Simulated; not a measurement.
**BH₃+ (doublet): inputs that go wrong at distance B1–H2 = 1.371 Å**

3 inputs are run for BH₃+ (doublet) as typed; the log has to tell whether the result can be used and what must change.

Computed with an electronic-structure code, Gaussian basis. Level: the settings change from run to run.

8 further runs of the same task are left out: 5 that didn't finish, 3 set aside as unsound or not needed.

### 1 What is computed

The geometry derives from a PBE0/def2-TZVP stationary point (not a proven minimum). One bond is set to the value named and the two fragments are kept rigid.

4 atoms, charge 1, spin multiplicity 2.

Atoms are counted from 1 here; the program's logs count them from 0.

Bond lengths: B1–H2 1.371 Å, B1–H3 1.174 Å, B1–H4 1.276 Å. Angles: H2–B1–H3 145.8°, H2–B1–H4 68.5°, H3–B1–H4 145.8°.

### 2 Attempt 1

Input file in.yaml:

```yaml
crystal:
  periodic: [false, false, false]
  atoms:
    - {symbol: B, position_ang: [0.000000, -0.003902, 0.073873]}
    - {symbol: H, position_ang: [0.000000, 0.767435, -1.059565]}
    - {symbol: H, position_ang: [0.000000, -0.003902, 1.248087]}
    - {symbol: H, position_ang: [0.000000, -0.721686, -0.980873]}
basis:
  gaussian: {orbitals: "6-31G*"}
total_charge: 1
magnetization: {spin_polarized: false, initial_magnetization: 1}
correlation: {method: sc_nevpt2, electrons: all, active_space: {window: {electrons: 5, orbitals: 3}}}
accuracy: high
output: {forces: true}
```

On the command line:

```console
> dft run in.yaml --threads 1 --pin off --events-out ev --progress --plain --max-ram 2393MiB
```

Standard output:

```text
Functional definition: HF
  name "HF"
  cite "Fock, Z. Phys. 61, 126 (1930) doi:10.1007/BF01340294"
  parent pbe
  exchange = exact_x
  correlation = 0
416 factors; integrals over basis functions are off by at most 2.6e-9 eV
mean field evaluation 1: about -706.1743 eV, gradient 8.6e0 eV
mean field evaluation 2: about -706.1750 eV, gradient 8.6e0 eV
mean field evaluation 4: about -706.5541 eV, gradient 3.1e-1 eV
mean field evaluation 8: about -706.5553 eV, gradient 5.9e-4 eV
mean field -706.55527243 eV, -25.9654273415 hartree, gradient 2.5e-8 eV, S^2 0.750000; 0 other end points of the search recorded, 0 dependent functions left out
reference -706.55527243 eV, -25.9654273415 hartree; 4, 3 occupied and 17, 18 virtual orbitals, 416 factors
state -706.55527243 eV, -25.9654273415 hartree
state -706.55527243 eV, -25.9654273415 hartree; corrected -708.12643892 eV, -26.0231666450 hartree
the calculation of the forces begins
Error: an active orbital is full or empty, and SC-NEVPT2 has no forces then: leave it out of the active space
```

Run time: 0.15 s. Hardware: 1 thread of AMD EPYC 7R43, shared host.

**Diagnosis.** The run stopped with an error. It says: «an active orbital is full or empty, and SC-NEVPT2 has no forces then: leave it out of the active space». Cure: drop the forces, or choose an active space whose orbitals are all partly filled.

### 3 Attempt 2

Input file in.yaml:

```yaml
crystal:
  periodic: [false, false, false]
  atoms:
    - {symbol: B, position_ang: [0.000000, -0.003902, 0.073873]}
    - {symbol: H, position_ang: [0.000000, 0.767435, -1.059565]}
    - {symbol: H, position_ang: [0.000000, -0.003902, 1.248087]}
    - {symbol: H, position_ang: [0.000000, -0.721686, -0.980873]}
basis:
  gaussian: {orbitals: def2-SVP}
total_charge: 1
magnetization: {spin_polarized: false, initial_magnetization: 1}
correlation: {method: sc_nevpt2, electrons: outside_noble_gas, active_space: {window: {electrons: 3, orbitals: 3}, places: [1, 2]}}
```

The command is unchanged.

Standard output:

```text
Error: invalid value for `correlation.active_space`: name one of window, places and ras
```

Wall time 0.03 s (1 thread of AMD EPYC 7R43, shared host).

What is wrong: The run was refused. The active space is defined twice. Cure: keep one definition.

### 4 Attempt 3

Input file in.yaml:

```yaml
crystal:
  periodic: [false, false, false]
  atoms:
    - {symbol: B, position_ang: [0.000000, -0.003902, 0.073873]}
    - {symbol: H, position_ang: [0.000000, 0.767435, -1.059565]}
    - {symbol: H, position_ang: [0.000000, -0.003902, 1.248087]}
    - {symbol: H, position_ang: [0.000000, -0.721686, -0.980873]}
basis:
  gaussian: {orbitals: def2-TZVPP}
total_charge: 1
magnetization: {spin_polarized: false, initial_magnetization: 1}
correlation: {method: ccsdtq, electrons: all}
output: {forces: true}
```

The command is unchanged.

Standard output:

```text
Functional definition: HF
  name "HF"
  cite "Fock, Z. Phys. 61, 126 (1930) doi:10.1007/BF01340294"
  parent pbe
  exchange = exact_x
  correlation = 0
898 factors; integrals over basis functions are off by at most 1.9e-7 eV
mean field evaluation 1: about -706.5212 eV, gradient 9.4e0 eV
mean field evaluation 2: about -706.5210 eV, gradient 9.4e0 eV
mean field evaluation 4: about -706.9944 eV, gradient 4.1e-1 eV
mean field evaluation 8: about -706.9962 eV, gradient 1.3e-3 eV
mean field evaluation 16: about -706.9962 eV, gradient 2.4e-6 eV
mean field -706.99619637 eV, -25.9816309975 hartree, gradient 2.4e-6 eV, S^2 0.750000; 0 other end points of the search recorded, 0 dependent functions left out
reference -706.99619637 eV, -25.9816309975 hartree; 4, 3 occupied and 69, 70 virtual orbitals, 898 factors
```

It took 99 s on 1 thread of AMD EPYC 7R43, shared host.

What is wrong: The run was cut at its time limit. The job is too large for the time given. Cure: a smaller basis or space, or a lower level; a longer limit helps only where the log shows it near its end.

### 5 How the runs ended

```csv
attempt,level,ended,cause,time
1,"NEVPT2(5,3)/6-31G*",stopped by an error,"an active orbital is full or empty, and SC-NEVPT2 has no forces then: leave it out of the active space",0.15 s
2,"NEVPT2(3,3)/def2-SVP",refused,the active space is defined twice,0.03 s
3,CCSDTQ on ROHF/def2-TZVPP,cut at its time limit,the job is too large for the time given,99 s
```

1 stopped by an error, 1 refused, 1 cut at its time limit.
